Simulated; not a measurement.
# C₈H₈: one molecule under many settings

How do the results and run time of C₈H₈ respond when the settings are drawn wide?

Program: an electronic-structure code, Gaussian basis. Level of theory: the settings change from run to run. These are calculated values, not measurements.

### 1 The molecule

An earlier PBE0-D4 in a triple-zeta def2 set relaxation fixed the geometry.

SMILES `CC#CC#CC1CC1`, 16 atoms, charge 0, spin multiplicity 1.

Atoms are counted from 1 here; the program's logs count them from 0.

Bond lengths: C1–C2 1.446 Å, C1–H9 1.093 Å, C1–H10 1.093 Å, C1–H11 1.093 Å, C2–C3 1.209 Å, C3–C4 1.362 Å, C4–C5 1.210 Å, C5–C6 1.425 Å, C6–C7 1.511 Å, C6–C8 1.511 Å, C6–H12 1.085 Å, C7–C8 1.488 Å, C7–H13 1.082 Å, C7–H14 1.083 Å, C8–H15 1.083 Å, C8–H16 1.082 Å. Angles: C2–C1–H9 111.1°, C2–C1–H10 110.8°, C2–C1–H11 111.0°, H9–C1–H10 107.9°, H9–C1–H11 108.0°, H10–C1–H11 107.9°, C1–C2–C3 179.9°, C2–C3–C4 180.0°, C3–C4–C5 180.0°, C4–C5–C6 179.7°, C5–C6–C7 119.8°, C5–C6–C8 119.8°, C5–C6–H12 115.0°, C7–C6–C8 59.0°, C7–C6–H12 116.0°, C8–C6–H12 116.0°, C6–C7–C8 60.5°, C6–C7–H13 116.7° and more.

### 2 RPA/aug-cc-pVTZ

Options: coordinates scaled by 1.25, correlated electrons set to all.

The input, in.yaml:

```yaml
crystal:
  periodic: [false, false, false]
  atoms:
    - {symbol: C, position_ang: [5.366449, -1.451075, -0.213246]}
    - {symbol: C, position_ang: [3.660040, -0.856514, -0.243024]}
    - {symbol: C, position_ang: [2.234387, -0.357481, -0.269549]}
    - {symbol: C, position_ang: [0.627754, 0.204051, -0.298992]}
    - {symbol: C, position_ang: [-0.799890, 0.703672, -0.325720]}
    - {symbol: C, position_ang: [-2.484177, 1.284387, -0.351139]}
    - {symbol: C, position_ang: [-3.905413, 0.042560, -0.275751]}
    - {symbol: C, position_ang: [-3.554757, 1.124260, 1.196743]}
    - {symbol: H, position_ang: [5.897323, -1.357928, 1.042748]}
    - {symbol: H, position_ang: [6.152200, -0.716797, -1.056757]}
    - {symbol: H, position_ang: [5.437445, -2.758453, -0.605361]}
    - {symbol: H, position_ang: [-2.697778, 2.387715, -1.110767]}
    - {symbol: H, position_ang: [-3.565837, -1.264266, -0.200542]}
    - {symbol: H, position_ang: [-4.993782, 0.311219, -1.033617]}
    - {symbol: H, position_ang: [-4.398576, 2.147326, 1.465807]}
    - {symbol: H, position_ang: [-2.975362, 0.557337, 2.279177]}
basis:
  gaussian: {orbitals: aug-cc-pVTZ}
hamiltonian: {xc: {name: HF}}
correlation: {method: rpa, electrons: all}
```

Run with:

```bash
dft run in.yaml --threads 2 --pin off --events-out ev --progress --plain --max-ram 32768MiB --backend cuda --devices 0, --max-vram 18GiB
```

The program printed:

```text
Functional definition: HF
  name "HF"
  cite "Fock, Z. Phys. 61, 126 (1930) doi:10.1007/BF01340294"
  parent pbe
  exchange = exact_x
  correlation = 0
3230 factors; integrals over basis functions are off by at most 1.0e-3 eV
mean field evaluation 1: about -8341.2060 eV, gradient 2.8e1 eV
mean field evaluation 2: about -8341.4308 eV, gradient 2.8e1 eV
mean field evaluation 4: about -8345.7776 eV, gradient 1.1e1 eV
mean field evaluation 8: about -8346.1340 eV, gradient 1.1e0 eV
mean field evaluation 16: about -8346.1391 eV, gradient 2.4e-6 eV
mean field -8346.13911217 eV, -306.7149551558 hartree, gradient 1.5e-6 eV, S^2 0.000000; 0 other end points of the search recorded, 0 dependent functions left out; unrestricted orbitals would lower it
mean field evaluation 32: about -8349.5125 eV, gradient 4.4e-4 eV
unrestricted determinant -8349.51252738 eV, -306.8389258783 hartree, S^2 3.0003
reference -8346.13911217 eV, -306.7149551558 hartree; 28, 28 occupied and 524, 524 virtual orbitals, 3230 factors
Total energy: -8394.37412634 eV, -308.4875592318 hartree
```

Run time: 9.5 s. Hardware: 1 × H100 (card shared with other runs) with 2 threads of AMD EPYC 7R13, shared host; peak host memory 3.4 GiB.

### 3 B97M-V/def2-TZVP

Options: high accuracy.

The input, in.yaml:

```yaml
crystal:
  periodic: [false, false, false]
  atoms:
    - {symbol: C, position_ang: [4.293159, -1.160860, -0.170597]}
    - {symbol: C, position_ang: [2.928032, -0.685211, -0.194419]}
    - {symbol: C, position_ang: [1.787510, -0.285985, -0.215639]}
    - {symbol: C, position_ang: [0.502203, 0.163241, -0.239194]}
    - {symbol: C, position_ang: [-0.639912, 0.562938, -0.260576]}
    - {symbol: C, position_ang: [-1.987341, 1.027510, -0.280911]}
    - {symbol: C, position_ang: [-3.124330, 0.034048, -0.220600]}
    - {symbol: C, position_ang: [-2.843806, 0.899408, 0.957394]}
    - {symbol: H, position_ang: [4.717858, -1.086342, 0.834199]}
    - {symbol: H, position_ang: [4.921760, -0.573438, -0.845406]}
    - {symbol: H, position_ang: [4.349956, -2.206762, -0.484289]}
    - {symbol: H, position_ang: [-2.158223, 1.910172, -0.888613]}
    - {symbol: H, position_ang: [-2.852670, -1.011413, -0.160434]}
    - {symbol: H, position_ang: [-3.995026, 0.248975, -0.826894]}
    - {symbol: H, position_ang: [-3.518861, 1.717861, 1.172645]}
    - {symbol: H, position_ang: [-2.380290, 0.445870, 1.823341]}
basis:
  gaussian: {orbitals: def2-TZVP}
hamiltonian: {xc: {name: B97M-V}}
accuracy: high
```

Same command.

The program printed, shortened:

```text
Functional definition: B97M-V
  name "B97M-V"
  cite "Mardirossian & Head-Gordon, J. Chem. Phys. 142, 074111 (2015) doi:10.1063/1.4907719"
  cite "Becke, J. Chem. Phys. 107, 8554 (1997) doi:10.1063/1.475007"
  cite "Vydrov & Van Voorhis, J. Chem. Phys. 133, 244103 (2010) doi:10.1063/1.3521275"
  # Of w^i u^j: cxij and so on, Table III.
[...]
  gx(w, u) = cx00 + cx01*u + cx02*u^2 + (cx10 + cx11*u)*w
  gss(w, u) = css00 + css02*u^2 + css10*w + (css32*w^3 + css42*w^4)*u^2
  gos(w, u) = cos00 + cos01*u + cos03*u^3 + cos10*w + cos32*w^3*u^2
[...]
      + integral(e_c_pw_mod_opposite_spin*gos(b97_w_opposite, b97_u_opposite)) + vv10(b, c)
5210 factors; integrals over basis functions are off by at most 2.0e-7 eV
[...]
mean field -8425.91533603 eV, -309.6466773087 hartree, gradient 8.0e-8 eV, S^2 0.000000; 0 other end points of the search recorded, 0 dependent functions left out
reference -8425.91534414 eV, -309.6466776065 hartree; 28, 28 occupied and 268, 268 virtual orbitals, 5210 factors
Total energy: -8425.91534414 eV, -309.6466776065 hartree
```

It took 12 s on 1 × H100 (card shared with other runs) with 2 threads of AMD EPYC 7R13, shared host; peak host memory 1.5 GiB.

### 4 B2GP-PLYP/def2-SVP

in.yaml: that of step 3 with these lines changed.

```diff
@@ -20,4 +20,3 @@
 basis:
-  gaussian: {orbitals: def2-TZVP}
-hamiltonian: {xc: {name: B97M-V}}
-accuracy: high
+  gaussian: {orbitals: def2-SVP}
+hamiltonian: {xc: {name: B2GP-PLYP}}
```

Run with:

```bash
dft run in.yaml --threads 2 --pin off --events-out ev --progress --plain --max-ram 32768MiB --backend cpu
```

The program printed, shortened:

```text
Functional definition: B2GP-PLYP
  name "B2GP-PLYP"
  cite "Karton, Tarnopolsky, Lamère, Schatz & Martin, J. Phys. Chem. A 112, 12868 (2008) doi:10.1021/jp801805p"
  cite "Becke, Phys. Rev. A 38, 3098 (1988) doi:10.1103/PhysRevA.38.3098"
  cite "Lee, Yang & Parr, Phys. Rev. B 37, 785 (1988) doi:10.1103/PhysRevB.37.785"
[...]
1580 factors; integrals over basis functions are off by at most 1.5e-3 eV
[...]
mean field -8392.62760852 eV, -308.4233758856 hartree, gradient 5.1e-6 eV, S^2 0.000000; 0 other end points of the search recorded, 0 dependent functions left out
8 core orbitals not correlated: weight in the atoms' cores, before any rotation towards them, 1.000 or more for the frozen orbitals, at most 0.000 for the correlated occupied ones
reference -8392.62776632 eV, -308.4233816848 hartree; 20, 20 occupied and 124, 124 virtual orbitals, 1580 factors
second order -33.26274176 eV of doubles, -0.00000000 eV of singles
Total energy: -8404.60235335 eV, -308.8634396416 hartree
```

It took 5.5 s on 2 threads of AMD EPYC 7R13, shared host.

### 5 CCSD(T)/def2-SVP

This run has charge -1, multiplicity 2, coordinates scaled by 1.25, high accuracy.

The input, in.yaml:

```yaml
crystal:
  periodic: [false, false, false]
  atoms:
    - {symbol: C, position_ang: [5.366449, -1.451075, -0.213246]}
    - {symbol: C, position_ang: [3.660040, -0.856514, -0.243024]}
    - {symbol: C, position_ang: [2.234387, -0.357481, -0.269549]}
    - {symbol: C, position_ang: [0.627754, 0.204051, -0.298992]}
    - {symbol: C, position_ang: [-0.799890, 0.703672, -0.325720]}
    - {symbol: C, position_ang: [-2.484177, 1.284387, -0.351139]}
    - {symbol: C, position_ang: [-3.905413, 0.042560, -0.275751]}
    - {symbol: C, position_ang: [-3.554757, 1.124260, 1.196743]}
    - {symbol: H, position_ang: [5.897323, -1.357928, 1.042748]}
    - {symbol: H, position_ang: [6.152200, -0.716797, -1.056757]}
    - {symbol: H, position_ang: [5.437445, -2.758453, -0.605361]}
    - {symbol: H, position_ang: [-2.697778, 2.387715, -1.110767]}
    - {symbol: H, position_ang: [-3.565837, -1.264266, -0.200542]}
    - {symbol: H, position_ang: [-4.993782, 0.311219, -1.033617]}
    - {symbol: H, position_ang: [-4.398576, 2.147326, 1.465807]}
    - {symbol: H, position_ang: [-2.975362, 0.557337, 2.279177]}
basis:
  gaussian: {orbitals: def2-SVP}
total_charge: -1
magnetization: {spin_polarized: true, initial_magnetization: 1}
hamiltonian: {xc: {name: HF}}
correlation: {method: ccsd_t}
accuracy: high
```

Run with:

```bash
dft run in.yaml --threads 2 --pin off --events-out ev --progress --plain --max-ram 32768MiB --backend cuda --devices 0, --max-vram 18GiB
```

The program printed, shortened:

```text
Functional definition: HF
  name "HF"
  cite "Fock, Z. Phys. 61, 126 (1930) doi:10.1007/BF01340294"
  parent pbe
[...]
3587 factors; integrals over basis functions are off by at most 4.2e-8 eV
[...]
mean field -8339.61565878 eV, -306.4752226655 hartree, gradient 2.7e-8 eV, S^2 3.453191; 22 other end points of the search recorded, 0 dependent functions left out
determinant -8339.61565878 eV, -306.4752226655 hartree, with singles and doubles -8370.46259314 eV, -307.6088265944 hartree
determinant -8339.52345011 eV, -306.4718340595 hartree, with singles and doubles -8370.39525400 eV, -307.6063519269 hartree
determinant -8339.17908651 eV, -306.4591789308 hartree, with singles and doubles -8370.37839562 eV, -307.6057323928 hartree
determinant -8339.05517773 eV, -306.4546253670 hartree, with singles and doubles -8370.58591503 eV, -307.6133585904 hartree
[...]
determinant -8338.59904683 eV, -306.4378628656 hartree, with singles and doubles -8370.64872949 eV, -307.6156669791 hartree
determinant -8338.59244287 eV, -306.4376201746 hartree, with singles and doubles -8370.59166413 eV, -307.6135698659 hartree
determinant -8338.42866602 eV, -306.4316014864 hartree, with singles and doubles -8370.83744281 eV, -307.6226020657 hartree
8 core orbitals not correlated: weight in the atoms' cores, before any rotation towards them, 1.000 or more for the frozen orbitals, at most 0.000 for the correlated occupied ones
reference -8339.05517773 eV, -306.4546253670 hartree; 21, 20 occupied and 123, 124 virtual orbitals, 3587 factors
second order -26.65373468 eV of doubles, -0.00000000 eV of singles
cycle   1  -31.83181730 eV  change    9.7e-6 eV  update   3.3e-6
[...]
cycle  21  -31.83190251 eV  change   -4.2e-9 eV  update   2.2e-9
perturbative correction -2.13197891 eV, -0.0783487799 hartree
Total energy: -8373.01905915 eV, -307.7027749876 hartree
```

It took 73 s on 1 × H100 (card shared with other runs) with 2 threads of AMD EPYC 7R13, shared host; peak host memory 2.2 GiB.

⟨S²⟩ 3.483, T1 0.093 (high: a single determinant is a poor start). The spin excess of 2.73 shows a contaminated determinant.

### 6 B2PLYP/pcseg-2

The input, in.yaml:

```yaml
crystal:
  periodic: [false, false, false]
  atoms:
    - {symbol: C, position_ang: [4.293159, -1.160860, -0.170597]}
    - {symbol: C, position_ang: [2.928032, -0.685211, -0.194419]}
    - {symbol: C, position_ang: [1.787510, -0.285985, -0.215639]}
    - {symbol: C, position_ang: [0.502203, 0.163241, -0.239194]}
    - {symbol: C, position_ang: [-0.639912, 0.562938, -0.260576]}
    - {symbol: C, position_ang: [-1.987341, 1.027510, -0.280911]}
    - {symbol: C, position_ang: [-3.124330, 0.034048, -0.220600]}
    - {symbol: C, position_ang: [-2.843806, 0.899408, 0.957394]}
    - {symbol: H, position_ang: [4.717858, -1.086342, 0.834199]}
    - {symbol: H, position_ang: [4.921760, -0.573438, -0.845406]}
    - {symbol: H, position_ang: [4.349956, -2.206762, -0.484289]}
    - {symbol: H, position_ang: [-2.158223, 1.910172, -0.888613]}
    - {symbol: H, position_ang: [-2.852670, -1.011413, -0.160434]}
    - {symbol: H, position_ang: [-3.995026, 0.248975, -0.826894]}
    - {symbol: H, position_ang: [-3.518861, 1.717861, 1.172645]}
    - {symbol: H, position_ang: [-2.380290, 0.445870, 1.823341]}
basis:
  gaussian: {orbitals: pcseg-2}
hamiltonian: {xc: {name: B2PLYP}}
```

Same command.

The program printed, shortened:

```text
Functional definition: B2PLYP
  name "B2PLYP"
  cite "Grimme, J. Chem. Phys. 124, 034108 (2006) doi:10.1063/1.2148954"
  cite "Becke, Phys. Rev. A 38, 3098 (1988) doi:10.1103/PhysRevA.38.3098"
  cite "Lee, Yang & Parr, Phys. Rev. B 37, 785 (1988) doi:10.1103/PhysRevB.37.785"
[...]
2085 factors; integrals over basis functions are off by at most 9.8e-4 eV
[...]
mean field -8406.38344900 eV, -308.9288936996 hartree, gradient 2.6e-6 eV, S^2 0.000000; 0 other end points of the search recorded, 0 dependent functions left out
8 core orbitals not correlated: weight in the atoms' cores, before any rotation towards them, 1.000 or more for the frozen orbitals, at most 0.000 for the correlated occupied ones
reference -8406.38368987 eV, -308.9289025512 hartree; 20, 20 occupied and 324, 324 virtual orbitals, 2085 factors
second order -41.82075533 eV of doubles, -0.00000000 eV of singles
Total energy: -8417.67529381 eV, -309.3438613423 hartree
```

Run time: 4.3 s. Hardware: 1 × H100 (card shared with other runs) with 2 threads of AMD EPYC 7R13, shared host; peak host memory 1.5 GiB.

[end of part 1 of 2]
